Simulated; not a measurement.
According to r²SCAN in a plane-wave PAW code, CdCl2 in the trigonal phase (R-3m; Cd on 3a, Cl on 6c) relaxes to a = 3.860 Å, c = 18.230 Å. Cd has 6 nearest neighbours from 2.65 Å (octahedral); Cl has 3 nearest neighbours from 2.65 Å (trigonal pyramidal). Against the elements it lies at -1.31 eV/atom, with no fitted shifts.

It is gapped at this level: 4.22 eV (indirect). The valence maximum lies at F and the conduction minimum at Γ. The electron mass is 0.38, 0.38, 0.47 mₑ (principal values). The hole mass is 0.69, 3.1, 12 mₑ (principal values).

The relaxed-ion elastic constants in GPa are C11 = 53.8, C12 = 19.7, C13 = 5.6, C14 = -0.9, C33 = 11.0, C44 = 3.4. The elastic constants imply a Debye temperature near 162 K.

Measured, for comparison: gap (eV) 5.70 [compiled measured gap; temperature not stated; as given in Manish Kothakonda, Aaron D. Kaplan, Eric B. Isaacs et al., ACS Materials Au (2022), arXiv:2208.02841] against 4.22 (no spin–orbit coupling). The calculation is for a static lattice.

The cell is a constructed one: a structure type filled with these elements; the Crystallography Open Database files this formula in space group No. 166, but the cells were not matched. Its standing as an ambient phase is unchecked. The r²SCAN relaxation kept the symmetry of its start; whether a distortion lowers the energy is not shown. A crystal of weakly bound layers computed without a dispersion correction: the cell and the soft elastic constants depend strongly on that. The references are the lowest solids computed at this level, not always the standard phases (solids in place of the gases). Scalar-relativistic: spin–orbit coupling is off unless named, which matters more the heavier the elements.

Potentials: the later of the program's two PAW sets.
